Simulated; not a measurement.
# NH₂O (doublet): inputs that go wrong at distance N1–O2 = 1.503 Å

2 inputs are run for NH₂O (doublet) as typed; the log has to tell whether the result can be used and what must change.

Computed with an electronic-structure code, Gaussian basis. Level: the settings change from run to run.

**1. The system**

The geometry derives from a PBE0/def2-TZVP stationary point (not a proven minimum). One bond is set to the value named and the two fragments are kept rigid.

4 atoms, charge 0, spin multiplicity 2.

Atoms are counted from 1 here; the program's logs count them from 0.

Bond lengths: N1–O2 1.503 Å, N1–H3 1.026 Å, O2–H4 0.964 Å. Angles: O2–N1–H3 101.2°, N1–O2–H4 104.4°.

**2. Input 1**

Contents of in.yaml:

```yaml
crystal:
  periodic: [false, false, false]
  atoms:
    - {symbol: N, position_ang: [0.000000, -0.195283, 0.775292]}
    - {symbol: O, position_ang: [0.000000, 0.167700, -0.683218]}
    - {symbol: H, position_ang: [0.000000, 0.732952, 1.212280]}
    - {symbol: H, position_ang: [0.000000, -0.681198, -1.141053]}
basis:
  gaussian: {orbitals: 6-31G}
magnetization: {spin_polarized: false, initial_magnetization: 1}
correlation: {method: sc_nevpt2, electrons: outside_noble_gas, active_space: {window: {electrons: 3, orbitals: 3}, states: [{multiplicity: 2, irrep: Sigma, weights: [1]}]}}
accuracy: high
scf: {omitted_lower_state_checks: [cluster_reference]}
```

Run with:

```console
> dft run in.yaml --threads 1 --pin off --events-out ev --progress --plain --max-ram 2393MiB
```

Output:

```text
Functional definition: HF
  name "HF"
  cite "Fock, Z. Phys. 61, 126 (1930) doi:10.1007/BF01340294"
  parent pbe
  exchange = exact_x
  correlation = 0
these checks for a lower state are left out or cut short: cluster_reference
the irreps are read with x along [0.000, 1.000, 0.000], y along [0.000, 0.000, 1.000] and z along [1.000, 0.000, 0.000] of the geometry given
485 factors; integrals over basis functions are off by at most 2.9e-9 eV
mean field evaluation 1: about -3545.0065 eV, gradient 1.7e1 eV
mean field evaluation 2: about -3545.0107 eV, gradient 1.7e1 eV
mean field evaluation 4: about -3545.8953 eV, gradient 4.6e0 eV
mean field evaluation 8: about -3545.9685 eV, gradient 1.6e-1 eV
mean field evaluation 16: about -3545.9686 eV, gradient 1.6e-8 eV
mean field -3545.96861640 eV, -130.3119431089 hartree, gradient 1.6e-8 eV, S^2 0.750000; 0 other end points of the search recorded, 0 dependent functions left out
reference -3545.96861640 eV, -130.3119431089 hartree; 9, 8 occupied and 13, 14 virtual orbitals, 485 factors
Error: the irrep Sigma is not accepted for these orbitals, which take A', A'', or 1 to 2
```

Wall time 0.15 s (1 thread of Intel Xeon 6975P-C, shared host).

Diagnosis: The run stopped with an error. The symmetry label isn't in the molecule's group. Fix: name an irrep that the log lists.

**3. Input 2**

Contents of in.yaml:

```yaml
crystal:
  periodic: [false, false, false]
  atoms:
    - {symbol: N, position_ang: [0.000000, -0.195283, 0.775292]}
    - {symbol: O, position_ang: [0.000000, 0.167700, -0.683218]}
    - {symbol: H, position_ang: [0.000000, 0.732952, 1.212280]}
    - {symbol: H, position_ang: [0.000000, -0.681198, -1.141053]}
basis:
  gaussian: {orbitals: 6-31G}
magnetization: {spin_polarized: false, initial_magnetization: 1}
hamiltonian: {xc: r2scan}
correlation: {active_space: {window: {electrons: 3, orbitals: 3}}}
accuracy: high
```

Launched as before.

Output:

```text
Error: invalid value for `correlation.active_space`: it starts from restricted Hartree–Fock orbitals; set hamiltonian.xc: hf without magnetization.spin_polarized
```

Run time: 0.03 s. Hardware: 1 thread of Intel Xeon 6975P-C, shared host.

Diagnosis: The run was refused. An active space is asked on a functional's orbitals. Cure: start from Hartree-Fock.

**4. How the runs ended**

```csv
input,level,ended,cause,time
1,"NEVPT2(3,3)/6-31G",stopped by an error,the symmetry label isn't in the molecule's group,0.15 s
2,"CASSCF(3,3)/6-31G",refused,an active space is asked on a functional's orbitals,0.03 s
```

1 stopped by an error, 1 refused.
